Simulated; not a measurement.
SrTiO3 (cubic perovskite): measured values beside static-lattice DFT from the program (plane waves, PAW), each functional on its own relaxed cell.

Basis and source of the measured values:
- a, V: 0 K or low temperature; 0 K; cubic phase extrapolated to 0 K; as given in D. I. Bilc, R. Orlando, R. Shaltaf et al., Physical Review B (2008), arXiv:0805.0753
- gap: indirect; static lattice; as given in Anna Miglio, Véronique Brousseau-Couture, Emile Godbout et al., npj Computational Materials (2020), arXiv:2011.12765
- ε∞: temperature not stated; as given in Aleksandr Pishtshev, Physica B Condensed Matter (2010), arXiv:1006.0353
- C11, C12, C44: room temperature; 273 K; as given in Carl M Frostenson, Erik Jedvik Granhed, Vivekanand Shukla et al., Electronic Structure (2021), arXiv:2109.07393

```csv
quantity,measured,PBE,PBEsol,r²SCAN
a (Å),3.890,3.937,?,3.908
V (Å³/atom),11.77,12.20,?,11.93
gap (eV),3.59,1.85,?,2.27
ε∞,5.20,–,?,5.64
C11 (GPa),318,–,?,352
C12 (GPa),103,–,?,108
C44 (GPa),124,–,?,122
```

Task: Fill in the missing entries.

Result: 
- a (Å), PBEsol: 3.891
- V (Å³/atom), PBEsol: 11.79
- gap (eV), PBEsol: 1.86
- ε∞, PBEsol: 6.31
- C11 (GPa), PBEsol: 351
- C12 (GPa), PBEsol: 104
- C44 (GPa), PBEsol: 114

Errors where the measurement is reduced to the static lattice: gap: PBE -48.5 %, PBEsol -48.2 %, r²SCAN -36.8 %.

Where the basis is not the static lattice, differences also hold thermal and zero-point effects, which the calculations leave out.

Unstable at this level: SrTiO3, cubic perovskite with PBEsol; SrTiO3, cubic perovskite with r²SCAN. All cells were relaxed under the symmetry of their starts (and spin orders); stability against distortions was not tested throughout. Rows with no word on spin ran without spin polarisation. Scalar-relativistic: spin–orbit coupling is off unless named, which matters more the heavier the elements.

Potentials: the earlier of the program's two PAW sets. The files were generated under PBE; for other functionals the program regenerates the frozen cores, and for LDA and PBEsol the local potential too.

The program is a plane-wave DFT code.
